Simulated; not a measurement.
# CH2Al (doublet): PBE, r2SCAN, PBE0, B3LYP, wB97M-V, B2PLYP, RPA-PBE over vertical spin and charge gaps, cc-pVTZ, part 2 of 3

Gaussian basis; cc-pVTZ, all electrons in the functionals, frozen cores in the correlation of double hybrids and RPA.

## Step 13: PBE0, charge 1, triplet

File in.yaml:

```yaml
crystal:
  periodic: [false, false, false]
  atoms:
    - {symbol: Al, position_ang: [0.000000, 0.000000, 0.541126]}
    - {symbol: C, position_ang: [0.000000, 0.000000, -1.428933]}
    - {symbol: H, position_ang: [0.000000, 1.405499, 1.270943]}
    - {symbol: H, position_ang: [0.000000, -1.405499, 1.270943]}
basis:
  gaussian: {orbitals: cc-pVTZ}
total_charge: 1
magnetization: {spin_polarized: true, initial_magnetization: 2}
hamiltonian: {xc: {name: PBE0}}
output: {forces: true, orbitals: {seedname: orbitals}}
```

Started as:

```sh
$ dft run in.yaml --threads 2 --pin off --events-out ev --progress --plain --max-ram 24576MiB --backend cuda --devices 0, --max-vram 18GiB
```

Output, cut to the lines that bear on the results:

```text
Functional definition: PBE0
  name "PBE0"
  cite "Adamo & Barone, J. Chem. Phys. 110, 6158 (1999) doi:10.1063/1.478522"
  cite "Perdew, Burke & Ernzerhof, Phys. Rev. Lett. 77, 3865 (1996) doi:10.1103/PhysRevLett.77.3865"
  parent pbe
[...]
578 factors; their error is unknown
[...]
mean field -7646.91257510 eV, -281.0188538716 hartree, gradient 1.9e-5 eV, S^2 2.050561; 4 other end points of the search recorded, 0 dependent functions left out
[...]
Total energy: -7646.91260480 eV, -281.0188549629 hartree
Atom 0 at     0.000000     0.000000     0.541126 Å, force     0.000000     0.000000     1.733930 eV/Å
Atom 1 at     0.000000     0.000000    -1.428933 Å, force    -0.000000    -0.000000    -0.803633 eV/Å
Atom 2 at     0.000000     1.405499     1.270943 Å, force    -0.000000     0.204786    -0.465149 eV/Å
Atom 3 at     0.000000    -1.405499     1.270943 Å, force    -0.000000    -0.204786    -0.465149 eV/Å
Dipole moment:    -0.000000     0.000000    -0.190687 e Å
```

Run time: 13 s. Hardware: 1 × H100 (card shared with other runs) with 2 threads of AMD EPYC 7R13, shared host; peak host memory 0.78 GiB.

From the report: ⟨S²⟩ of the determinant 2.051 (pure triplet: 2.00).

From charge 0, doublet: +892.8 kJ/mol.

## Step 14: B3LYP, charge 0, doublet

in.yaml: that of step 13 with these lines changed.

```diff
@@ -9,5 +9,3 @@
   gaussian: {orbitals: cc-pVTZ}
-total_charge: 1
-magnetization: {spin_polarized: true, initial_magnetization: 2}
-hamiltonian: {xc: {name: PBE0}}
-output: {forces: true, orbitals: {seedname: orbitals}}
+magnetization: {spin_polarized: true, initial_magnetization: 1}
+hamiltonian: {xc: {name: B3LYP}}
```

The command is unchanged.

Output, cut to the lines that bear on the results:

```text
Functional definition: B3LYP
  name "B3LYP"
  cite "Stephens, Devlin, Chabalowski & Frisch, J. Phys. Chem. 98, 11623 (1994) doi:10.1021/j100096a001"
  cite "Becke, Phys. Rev. A 38, 3098 (1988) doi:10.1103/PhysRevA.38.3098"
  cite "Lee, Yang & Parr, Phys. Rev. B 37, 785 (1988) doi:10.1103/PhysRevB.37.785"
  cite "Vosko, Wilk & Nusair, Can. J. Phys. 58, 1200 (1980) doi:10.1139/p80-159"
[...]
569 factors; their error is unknown
[...]
mean field -7661.50023741 eV, -281.5549405735 hartree, gradient 4.1e-6 eV, S^2 1.432743; 7 other end points of the search recorded, 0 dependent functions left out
reference -7661.50046769 eV, -281.5549490361 hartree; 11, 10 occupied and 81, 82 virtual orbitals, 569 factors
Total energy: -7661.50046769 eV, -281.5549490361 hartree
```

Run time: 7.5 s. Hardware: 1 × H100 (card shared with other runs) with 2 threads of AMD EPYC 7R13, shared host; peak host memory 0.78 GiB.

From the report: ⟨S²⟩ of the determinant 1.433 (pure doublet: 0.75). The determinant is far from a pure spin state, so its energy mixes those of several spin states (harmless only where they are near-degenerate, as at dissociation).

## Step 15: B3LYP, charge 0, quartet

in.yaml: that of step 14 with these lines changed.

```diff
@@ -9,3 +9,3 @@
   gaussian: {orbitals: cc-pVTZ}
-magnetization: {spin_polarized: true, initial_magnetization: 1}
+magnetization: {spin_polarized: true, initial_magnetization: 3}
 hamiltonian: {xc: {name: B3LYP}}
```

Same command.

Output, cut to the lines that bear on the results:

```text
Functional definition: B3LYP
  name "B3LYP"
  cite "Stephens, Devlin, Chabalowski & Frisch, J. Phys. Chem. 98, 11623 (1994) doi:10.1021/j100096a001"
  cite "Becke, Phys. Rev. A 38, 3098 (1988) doi:10.1103/PhysRevA.38.3098"
  cite "Lee, Yang & Parr, Phys. Rev. B 37, 785 (1988) doi:10.1103/PhysRevB.37.785"
  cite "Vosko, Wilk & Nusair, Can. J. Phys. 58, 1200 (1980) doi:10.1139/p80-159"
[...]
569 factors; their error is unknown
[...]
mean field -7661.76239222 eV, -281.5645745851 hartree, gradient 7.2e-5 eV, S^2 3.753023; 0 other end points of the search recorded, 0 dependent functions left out
reference -7661.76262835 eV, -281.5645832625 hartree; 12, 9 occupied and 80, 83 virtual orbitals, 569 factors
Total energy: -7661.76262835 eV, -281.5645832625 hartree
```

Wall time 4.9 s (1 × H100 (card shared with other runs) with 2 threads of AMD EPYC 7R13, shared host); peak host memory 0.78 GiB.

From the report: ⟨S²⟩ of the determinant 3.753 (pure quartet: 3.75).

From charge 0, doublet: -25.3 kJ/mol.

## Step 16: B3LYP, charge 1, singlet

in.yaml: that of step 15 with these lines changed.

```diff
@@ -9,3 +9,4 @@
   gaussian: {orbitals: cc-pVTZ}
-magnetization: {spin_polarized: true, initial_magnetization: 3}
+total_charge: 1
+magnetization: {spin_polarized: true, initial_magnetization: 0}
 hamiltonian: {xc: {name: B3LYP}}
```

Started as:

```sh
$ dft run in.yaml --threads 1 --pin off --events-out ev --progress --plain --max-ram 4096MiB --backend cpu
```

Output, cut to the lines that bear on the results:

```text
Functional definition: B3LYP
  name "B3LYP"
  cite "Stephens, Devlin, Chabalowski & Frisch, J. Phys. Chem. 98, 11623 (1994) doi:10.1021/j100096a001"
  cite "Becke, Phys. Rev. A 38, 3098 (1988) doi:10.1103/PhysRevA.38.3098"
  cite "Lee, Yang & Parr, Phys. Rev. B 37, 785 (1988) doi:10.1103/PhysRevB.37.785"
  cite "Vosko, Wilk & Nusair, Can. J. Phys. 58, 1200 (1980) doi:10.1139/p80-159"
[...]
569 factors; their error is unknown
[...]
mean field -7651.96720401 eV, -281.2046080578 hartree, gradient 9.7e-6 eV, S^2 0.901787; 7 other end points of the search recorded, 0 dependent functions left out
reference -7651.96743011 eV, -281.2046163667 hartree; 10, 10 occupied and 82, 82 virtual orbitals, 569 factors
Total energy: -7651.96743011 eV, -281.2046163667 hartree
```

It took 7 s on 1 thread of AMD EPYC 7R13, shared host.

From the report: ⟨S²⟩ of the determinant 0.902 (pure singlet: 0.00). The determinant is far from a pure spin state, so its energy mixes those of several spin states (harmless only where they are near-degenerate, as at dissociation).

From charge 0, doublet: +919.8 kJ/mol.

## Step 17: B3LYP, charge 1, triplet

in.yaml: that of step 16 with these lines changed.

```diff
@@ -10,3 +10,3 @@
 total_charge: 1
-magnetization: {spin_polarized: true, initial_magnetization: 0}
+magnetization: {spin_polarized: true, initial_magnetization: 2}
 hamiltonian: {xc: {name: B3LYP}}
```

Started as:

```sh
$ dft run in.yaml --threads 2 --pin off --events-out ev --progress --plain --max-ram 24576MiB --backend cuda --devices 0, --max-vram 18GiB
```

Output, cut to the lines that bear on the results:

```text
Functional definition: B3LYP
  name "B3LYP"
  cite "Stephens, Devlin, Chabalowski & Frisch, J. Phys. Chem. 98, 11623 (1994) doi:10.1021/j100096a001"
  cite "Becke, Phys. Rev. A 38, 3098 (1988) doi:10.1103/PhysRevA.38.3098"
  cite "Lee, Yang & Parr, Phys. Rev. B 37, 785 (1988) doi:10.1103/PhysRevB.37.785"
  cite "Vosko, Wilk & Nusair, Can. J. Phys. 58, 1200 (1980) doi:10.1139/p80-159"
[...]
569 factors; their error is unknown
[...]
mean field -7652.22463010 eV, -281.2140682920 hartree, gradient 2.2e-5 eV, S^2 2.028689; 4 other end points of the search recorded, 0 dependent functions left out
reference -7652.22485379 eV, -281.2140765125 hartree; 11, 9 occupied and 81, 83 virtual orbitals, 569 factors
Total energy: -7652.22485379 eV, -281.2140765125 hartree
```

It took 14 s on 1 × H100 (card shared with other runs) with 2 threads of AMD EPYC 7R13, shared host; peak host memory 0.78 GiB.

From the report: ⟨S²⟩ of the determinant 2.029 (pure triplet: 2.00).

From charge 0, doublet: +895.0 kJ/mol.

## Step 18: wB97M-V, charge 0, doublet

in.yaml: that of step 17 with these lines changed.

```diff
@@ -9,4 +9,4 @@
   gaussian: {orbitals: cc-pVTZ}
-total_charge: 1
-magnetization: {spin_polarized: true, initial_magnetization: 2}
-hamiltonian: {xc: {name: B3LYP}}
+magnetization: {spin_polarized: true, initial_magnetization: 1}
+hamiltonian: {xc: {name: wB97M-V}}
+output: {orbitals: {seedname: orbitals}}
```

Launched as before.

Output, cut to the lines that bear on the results:

```text
Functional definition: wB97M-V
  name "wB97M-V"
  cite "Mardirossian & Head-Gordon, J. Chem. Phys. 144, 214110 (2016) doi:10.1063/1.4952647"
  cite "Becke, J. Chem. Phys. 107, 8554 (1997) doi:10.1063/1.475007"
  cite "Vydrov & Van Voorhis, J. Chem. Phys. 133, 244103 (2010) doi:10.1063/1.3521275"
  # Of w^i u^j: cxij and so on, Table III.
[...]
  gx(w, u) = 1 - cx + cx01*u + cx10*w
[...]
      + integral(e_c_pw_mod_opposite_spin*gos(b97_w_opposite, b97_u_opposite)) + vv10(b, c)
557 factors; their error is unknown
144 factors; integrals over basis functions are off by at most 3.5e-5 eV
[...]
mean field -7659.52885249 eV, -281.4824935140 hartree, gradient 5.7e-6 eV, S^2 1.153861; 9 other end points of the search recorded, 0 dependent functions left out
reference -7659.52889789 eV, -281.4824951825 hartree; 11, 10 occupied and 81, 82 virtual orbitals, 557 factors
Total energy: -7659.52889789 eV, -281.4824951825 hartree
```

Wall time 8 s (1 × H100 (card shared with other runs) with 2 threads of AMD EPYC 7R13, shared host); peak host memory 0.85 GiB.

From the report: ⟨S²⟩ of the determinant 1.154 (pure doublet: 0.75).

## Step 19: wB97M-V, charge 0, quartet

in.yaml: that of step 18 with these lines changed.

```diff
@@ -9,3 +9,3 @@
   gaussian: {orbitals: cc-pVTZ}
-magnetization: {spin_polarized: true, initial_magnetization: 1}
+magnetization: {spin_polarized: true, initial_magnetization: 3}
 hamiltonian: {xc: {name: wB97M-V}}
```

Launched as before.

Output, cut to the lines that bear on the results:

```text
Functional definition: wB97M-V
  name "wB97M-V"
  cite "Mardirossian & Head-Gordon, J. Chem. Phys. 144, 214110 (2016) doi:10.1063/1.4952647"
  cite "Becke, J. Chem. Phys. 107, 8554 (1997) doi:10.1063/1.475007"
  cite "Vydrov & Van Voorhis, J. Chem. Phys. 133, 244103 (2010) doi:10.1063/1.3521275"
  # Of w^i u^j: cxij and so on, Table III.
[...]
  gx(w, u) = 1 - cx + cx01*u + cx10*w
[...]
      + integral(e_c_pw_mod_opposite_spin*gos(b97_w_opposite, b97_u_opposite)) + vv10(b, c)
557 factors; their error is unknown
144 factors; integrals over basis functions are off by at most 3.5e-5 eV
[...]
mean field -7660.06209666 eV, -281.5020898755 hartree, gradient 2.3e-5 eV, S^2 3.752398; 0 other end points of the search recorded, 0 dependent functions left out
reference -7660.06214202 eV, -281.5020915425 hartree; 12, 9 occupied and 80, 83 virtual orbitals, 557 factors
Total energy: -7660.06214202 eV, -281.5020915425 hartree
```

Wall time 4 s (1 × H100 (card shared with other runs) with 2 threads of AMD EPYC 7R13, shared host); peak host memory 0.83 GiB.

From the report: ⟨S²⟩ of the determinant 3.752 (pure quartet: 3.75).

From charge 0, doublet: -51.5 kJ/mol.

## Step 20: wB97M-V, charge 1, singlet

in.yaml: that of step 19 with these lines changed.

```diff
@@ -9,3 +9,4 @@
   gaussian: {orbitals: cc-pVTZ}
-magnetization: {spin_polarized: true, initial_magnetization: 3}
+total_charge: 1
+magnetization: {spin_polarized: true, initial_magnetization: 0}
 hamiltonian: {xc: {name: wB97M-V}}
```

Started as:

```sh
$ dft run in.yaml --threads 1 --pin off --events-out ev --progress --plain --max-ram 4096MiB --backend cpu
```

Output, cut to the lines that bear on the results:

```text
Functional definition: wB97M-V
  name "wB97M-V"
  cite "Mardirossian & Head-Gordon, J. Chem. Phys. 144, 214110 (2016) doi:10.1063/1.4952647"
  cite "Becke, J. Chem. Phys. 107, 8554 (1997) doi:10.1063/1.475007"
  cite "Vydrov & Van Voorhis, J. Chem. Phys. 133, 244103 (2010) doi:10.1063/1.3521275"
  # Of w^i u^j: cxij and so on, Table III.
[...]
  gx(w, u) = 1 - cx + cx01*u + cx10*w
[...]
      + integral(e_c_pw_mod_opposite_spin*gos(b97_w_opposite, b97_u_opposite)) + vv10(b, c)
557 factors; their error is unknown
144 factors; integrals over basis functions are off by at most 3.5e-5 eV
[...]
mean field -7649.96706573 eV, -281.1311043316 hartree, gradient 1.0e-5 eV, S^2 0.798631; 7 other end points of the search recorded, 0 dependent functions left out
reference -7649.96711195 eV, -281.1311060304 hartree; 10, 10 occupied and 82, 82 virtual orbitals, 557 factors
Total energy: -7649.96711195 eV, -281.1311060304 hartree
```

Wall time 25 s (1 thread of AMD EPYC 7R13, shared host); peak memory 0.3 GiB.

From the report: ⟨S²⟩ of the determinant 0.799 (pure singlet: 0.00). The determinant is far from a pure spin state, so its energy mixes those of several spin states (harmless only where they are near-degenerate, as at dissociation).

From charge 0, doublet: +922.6 kJ/mol.

## Step 21: wB97M-V, charge 1, triplet

in.yaml: that of step 20 with these lines changed.

```diff
@@ -10,4 +10,4 @@
 total_charge: 1
-magnetization: {spin_polarized: true, initial_magnetization: 0}
+magnetization: {spin_polarized: true, initial_magnetization: 2}
 hamiltonian: {xc: {name: wB97M-V}}
-output: {orbitals: {seedname: orbitals}}
+output: {forces: true, orbitals: {seedname: orbitals}}
```

Started as:

```sh
$ dft run in.yaml --threads 2 --pin off --events-out ev --progress --plain --max-ram 24576MiB --backend cuda --devices 0, --max-vram 18GiB
```

Output:

```text
Functional definition: wB97M-V
  name "wB97M-V"
  cite "Mardirossian & Head-Gordon, J. Chem. Phys. 144, 214110 (2016) doi:10.1063/1.4952647"
  cite "Becke, J. Chem. Phys. 107, 8554 (1997) doi:10.1063/1.475007"
  cite "Vydrov & Van Voorhis, J. Chem. Phys. 133, 244103 (2010) doi:10.1063/1.3521275"
  # Of w^i u^j: cxij and so on, Table III.
  parameter omega = 0.3/bohr
  parameter cx = 0.15
  parameter cx01 = 1.007
  parameter cx10 = 0.259
  parameter css00 = 0.443
  parameter css04 = -1.437
  parameter css10 = -4.535
  parameter css20 = -3.390
  parameter css43 = 4.278
  parameter cos00 = 1.000
  parameter cos10 = 1.358
  parameter cos20 = 2.924
  parameter cos21 = -8.812
  parameter cos60 = -1.390
  parameter cos61 = 9.142
  parameter b = 6.0
  parameter c = 0.01
  gx(w, u) = 1 - cx + cx01*u + cx10*w
  gss(w, u) = css00 + css04*u^4 + css10*w + css20*w^2 + css43*w^4*u^3
  gos(w, u) = cos00 + cos10*w + (cos20 + cos21*u)*w^2 + (cos60 + cos61*u)*w^6
  exchange = spin_sum(e_x_unif_sr(omega)*gx(b97_w, b97_u_x)) + cx*exact_x_sr(omega) + exact_x_lr(omega)
  correlation = spin_sum(e_c_pw_mod_same_spin*gss(b97_w, b97_u_same))
      + integral(e_c_pw_mod_opposite_spin*gos(b97_w_opposite, b97_u_opposite)) + vv10(b, c)
557 factors; their error is unknown
144 factors; integrals over basis functions are off by at most 3.5e-5 eV
mean field evaluation 1: about -7649.7308 eV, gradient 9.2e0 eV
mean field evaluation 2: about -7650.2316 eV, gradient 4.5e0 eV
mean field evaluation 4: about -7650.4026 eV, gradient 3.9e-1 eV
mean field evaluation 8: about -7650.4118 eV, gradient 6.5e-2 eV
mean field evaluation 16: about -7650.4178 eV, gradient 3.8e-4 eV
mean field evaluation 32: about -7650.3161 eV, gradient 1.9e0 eV
mean field -7650.41779938 eV, -281.1476684877 hartree, gradient 2.0e-5 eV, S^2 2.018419; 4 other end points of the search recorded, 0 dependent functions left out
the calculation of the forces begins
reference -7650.41784526 eV, -281.1476701737 hartree; 11, 9 occupied and 81, 83 virtual orbitals, 557 factors
Total energy: -7650.41784526 eV, -281.1476701737 hartree
Atom 0 at     0.000000     0.000000     0.541126 Å, force    -0.000000    -0.000000     2.687290 eV/Å
Atom 1 at     0.000000     0.000000    -1.428933 Å, force     0.000000     0.000000    -1.309212 eV/Å
Atom 2 at     0.000000     1.405499     1.270943 Å, force     0.000000    -0.015729    -0.689039 eV/Å
Atom 3 at     0.000000    -1.405499     1.270943 Å, force     0.000000     0.015729    -0.689039 eV/Å
Dipole moment:    -0.000000     0.000000    -0.291927 e Å
```

It took 22 s on 1 × H100 (card shared with other runs) with 2 threads of AMD EPYC 7R13, shared host; peak host memory 0.84 GiB.

From the report: ⟨S²⟩ of the determinant 2.018 (pure triplet: 2.00).

From charge 0, doublet: +879.1 kJ/mol.

[end of part 2 of 3]
